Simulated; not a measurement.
**One shape, several levels: H2S (hydrogen sulfide)**

Aim: a comparison of 6 runs (HF/def2-SVP, B3LYP/6-31G*, PBE0/def2-SVP, RPA/SBKJC-VDZ, CCSD(T)/6-311G**) of H2S (hydrogen sulfide). 

The calculation is run with an electronic-structure code.

5 further runs of the same task are left out: 2 for a known fault of the program, 3 set aside as unsound or not needed.

**What is known from experiment.**

For the gas, Raman spectroscopy puts the symmetric stretch ν₁ at 2602 cm⁻¹ at room temperature, in a natural fluid inclusion that also holds CH₄, CO₂ and N₂ [3]. Infrared absorption of H₂S diluted in SF₆ has its characteristic peak at 2625 cm⁻¹ [2]. The first is assigned to ν₁ but lies roughly 10 cm⁻¹ below the value of the isolated molecule, as expected for a dense gas mixture. The second is a maximum within the rotational structure, not a band origin, and does not separate the symmetric from the antisymmetric stretch.

In ice at 10 K, H₂S formed from SO₂ and H atoms absorbs at 2559 cm⁻¹ [1]. A small band at 1860 cm⁻¹ in the deuterium experiment is assigned to the D–S stretch of solid D₂S [1]. Both belong to molecules with neighbours, which lower the stretching frequency, so the gas values suit a free-molecule calculation better. Harmonic S–H frequencies should be expected roughly 4% above the measured fundamentals.

Photofragment excitation of jet-cooled H₂S in argon gives a single rovibronic line, 0₀₀–1₁₀ (upper–lower), at 71877.7 cm⁻¹, and a feature dominated by 1₁₀–0₀₀ at 71916.5 cm⁻¹ [4]. The rotationless band origin lies between them. These lines test energy differences between specific levels, not a vertical excitation energy.

Sources

[1] "Chemical pathways of SO2 with hydrogen atoms on interstellar ice analogues" (2024, arXiv:2411.09129)
[2] "Electrochemical and Infrared Absorption Spectroscopy Detection of SF6 Decomposition Products" (2017, doi:10.3390/s17112627)
[3] "Phase transitions in natural C-O-H-N-S fluid inclusions - implications for gas mixtures and the behavior of solid H2S at low temperatures" (2021, doi:10.1038/s41467-021-27269-6)
[4] "Rotational and nuclear-spin level dependent photodissociation dynamics of H2S" (2021, doi:10.1038/s41467-021-24782-6)

The runs below aren't set against these values.

## 1. The structure to begin with

The species is H2S (3 atoms), meant as a singlet with charge 0. As SMILES, `S`. The shape is that of a PBE0-D4/def2-TZVP optimisation.

Bond lengths: S1–H2 1.341 Å, S1–H3 1.341 Å. Angles: H2–S1–H3 92.3°.

## 2. Energy and forces at HF/def2-SVP (run 1)

job.yaml

```yaml
crystal:
  periodic: [false, false, false]
  atoms:
    - {symbol: S, position_ang: [0.495500, -0.280600, 0.243900]}
    - {symbol: H, position_ang: [0.097900, 0.997700, 0.162400]}
    - {symbol: H, position_ang: [-0.593400, -0.717100, -0.406300]}
basis:
  gaussian: {orbitals: def2-SVP}
hamiltonian: {xc: hf}
accuracy: high
output: {forces: true, orbitals: {seedname: orbitals}}
```

Launch:

```console
dft run job.yaml --threads 1 --pin off --max-ram 2610MiB --events-out events.jsonl --progress --plain --runs-dir runs
```

What it wrote:

```text
Warning: RAYON_NUM_THREADS=1 ignored (pool sized by the plan → 1); use --threads N
Functional definition: HF
  name "HF"
  exchange = exact_x
  correlation = 0
496 factors; integrals over basis functions are off by at most 3.9e-9 eV
mean field evaluation 1: about -10845.0085 eV, gradient 1.1e1 eV
mean field evaluation 2: about -10845.0094 eV, gradient 1.1e1 eV
mean field evaluation 4: about -10845.5553 eV, gradient 1.0e0 eV
mean field evaluation 8: about -10845.5614 eV, gradient 2.7e-6 eV
mean field -10845.56144001 eV, -398.5670315346 hartree, gradient 2.3e-8 eV, S^2 0.000000; 0 other end points of the search recorded, 0 dependent functions left out
the calculation of the forces begins
reference -10845.56144001 eV, -398.5670315346 hartree; 9, 9 occupied and 19, 19 virtual orbitals, 496 factors
Total energy: -10845.56144001 eV, -398.5670315346 hartree
Atom 0 at     0.495500    -0.280600     0.243900 Å, force    -0.344222     0.193115    -0.169634 eV/Å
Atom 1 at     0.097900     0.997700     0.162400 Å, force     0.152963    -0.142103     0.069276 eV/Å
Atom 2 at    -0.593400    -0.717100    -0.406300 Å, force     0.191260    -0.051012     0.100358 eV/Å
Dipole moment:    -0.222186     0.125838    -0.109365 e Å
```

It took 0.16 s on 1 thread of Arm Neoverse V2, shared host.

## 3. Energy and gradient at B3LYP/6-31G(d) (spherical functions) (run 2)

run.yaml

```yaml
crystal:
  periodic: [false, false, false]
  atoms:
    - {symbol: S, position_ang: [0.495500, -0.280600, 0.243900]}
    - {symbol: H, position_ang: [0.097900, 0.997700, 0.162400]}
    - {symbol: H, position_ang: [-0.593400, -0.717100, -0.406300]}
basis:
  gaussian:
    orbitals: 6-31G_st_-spherical.json
total_charge: 0
hamiltonian:
  xc: {name: B3LYP}
accuracy: high
output:
  forces: true
  orbitals: {seedname: orbitals}
```

The basis set 6-31G* is read from a file made from the Basis Set Exchange's data (not shown).

Launch:

```console
dft run run.yaml --threads 1 --pin off --max-ram 2610MiB --events-out events.jsonl --progress --plain --runs-dir runs
```

What it wrote, shortened:

```text
Warning: RAYON_NUM_THREADS=1 ignored (pool sized by the plan → 1); use --threads N
Functional definition: B3LYP
  name "B3LYP"
[...]
381 factors; integrals over basis functions are off by at most 6.3e-9 eV
[...]
mean field -10867.74903888 eV, -399.3824107541 hartree, gradient 4.8e-8 eV, S^2 0.000000; 0 other end points of the search recorded, 0 dependent functions left out
[...]
reference -10867.74906404 eV, -399.3824116786 hartree; 9, 9 occupied and 13, 13 virtual orbitals, 381 factors
Total energy: -10867.74906404 eV, -399.3824116786 hartree
Atom 0 at     0.495500    -0.280600     0.243900 Å, force     0.203739    -0.117131     0.100096 eV/Å
Atom 1 at     0.097900     0.997700     0.162400 Å, force    -0.034944     0.226464     0.005213 eV/Å
Atom 2 at    -0.593400    -0.717100    -0.406300 Å, force    -0.168795    -0.109333    -0.105309 eV/Å
Dipole moment:    -0.237764     0.134663    -0.117033 e Å
```

Wall time 0.74 s (1 thread of Arm Neoverse V2, shared host).

Runs 3 to 5 aren't shown in full; the table further down has their settings and results.

## 4. Energy and forces at CCSD(T)/6-311G(d,p) (run 6)

run.yaml

```yaml
crystal:
  periodic: [false, false, false]
  atoms:
    - {symbol: S, position_ang: [0.495500, -0.280600, 0.243900]}
    - {symbol: H, position_ang: [0.097900, 0.997700, 0.162400]}
    - {symbol: H, position_ang: [-0.593400, -0.717100, -0.406300]}
basis:
  gaussian:
    orbitals: 6-311G_st__st_-spherical.json
correlation:
  method: ccsd_t
  frozen_orbitals: {H: 0, S: 5}
accuracy: high
scf:
  omitted_lower_state_checks: [cluster_reference, increment]
output: {forces: true, orbitals: {seedname: orbitals}}
```

The basis set 6-311G** is read from a file made from the Basis Set Exchange's data (not shown).

Launch:

```console
dft run run.yaml --threads 1 --pin off --max-ram 2610MiB --events-out events.jsonl --progress --plain --runs-dir runs
```

What it wrote, shortened:

```text
Warning: RAYON_NUM_THREADS=1 ignored (pool sized by the plan → 1); use --threads N
[... 2 set-up lines as earlier in the session ...]
[...]
629 factors; integrals over basis functions are off by at most 4.2e-9 eV
[...]
mean field -10849.20760149 eV, -398.7010254975 hartree, gradient 2.1e-8 eV, S^2 0.000000; 0 other end points of the search recorded, 0 dependent functions left out
5 core orbitals not correlated: weight in the atoms' cores, before any rotation towards them, 1.000 or more for the frozen orbitals, at most 0.000 for the correlated occupied ones
reference -10849.20760149 eV, -398.7010254975 hartree; 4, 4 occupied and 29, 29 virtual orbitals, 629 factors
second order -3.95634853 eV of doubles, -0.00000000 eV of singles
cycle   1  -4.39179002 eV  change   -4.4e-1 eV  update   4.3e-2
[...]
cycle  18  -4.54426118 eV  change   2.9e-10 eV  update  2.4e-10
perturbative correction -0.10759321 eV, -0.0039539776 hartree
[...]
Total energy: -10853.85945587 eV, -398.8719779931 hartree
Atom 0 at     0.495500    -0.280600     0.243900 Å, force    -0.039008     0.020369    -0.019387 eV/Å
Atom 1 at     0.097900     0.997700     0.162400 Å, force     0.001022    -0.054179    -0.005309 eV/Å
Atom 2 at    -0.593400    -0.717100    -0.406300 Å, force     0.037985     0.033809     0.024697 eV/Å
Dipole moment:    -0.203793     0.115421    -0.100311 e Å
Checks for a lower state left out: cluster_reference, increment
```

Wall time 0.94 s (1 thread of Arm Neoverse V2, shared host).

## 5. Overview of the runs

```
run                                                                                                     level  Cartesian functions  core potential  energy (Eh)  dipole moment (D)  HOMO energy (eV)  LUMO energy (eV)  wall time
  1                                                                                               HF/def2-SVP                   no            none  -398.567032               1.33            -10.30              4.67     0.16 s
  2                                                                        B3LYP/6-31G* (spherical functions)                   no            none  -399.382412               1.43             -7.12              0.57     0.74 s
  3                                                                        B3LYP/6-31G* (Cartesian functions)                  yes            none  -399.385357               1.43             -7.12              0.57     0.74 s
  4                                                                                             PBE0/def2-SVP                   no            none  -399.120236               1.35             -7.22              1.24     0.74 s
  5  RPA/SBKJC-VDZ (density fitting with def2-universal-jkfit, core potential, cc-pVTZ-rifit for correlation)                   no       SBKJC-VDZ   -11.119214                  –            -10.60              4.90     0.06 s
  6                                                                                          CCSD(T)/6-311G**                   no            none  -398.871978               1.22            -10.47              3.55     0.94 s
```

## 6. Outcome

```
                                          quantity          value
                               run 6: total energy  -398.87198 Eh
         run 6: dipole moment (correlated density)         1.22 D
        run 6: HOMO energy (Hartree–Fock orbitals)      -10.47 eV
        run 6: LUMO energy (Hartree–Fock orbitals)        3.55 eV
      run 6: HOMO–LUMO gap (Hartree–Fock orbitals)       14.03 eV
run 6: correlation energy (5 core orbitals frozen)     -171.0 mEh
                             run 6: (T) correction      -3.95 mEh
                              run 6: T1 diagnostic          0.007
                   run 6: largest force on an atom     0.057 eV/Å
```

In words: Over runs 1, 2, 3, 4, 6 the dipole moment (its size) runs from 1.22 D (CCSD(T)/6-311G**) to 1.43 D (B3LYP/6-31G*). The two ends differ in method and basis. Over runs 1, 2, 3, 4 the HOMO–LUMO gap runs from 7.69 eV (B3LYP/6-31G*) to 14.97 eV (HF/def2-SVP). Totals of different functionals can't be ranked against each other. Some runs of one species differ in core potentials or relativity; totals across that change don't compare. All runs together took 3.4 s, the longest 0.94 s.
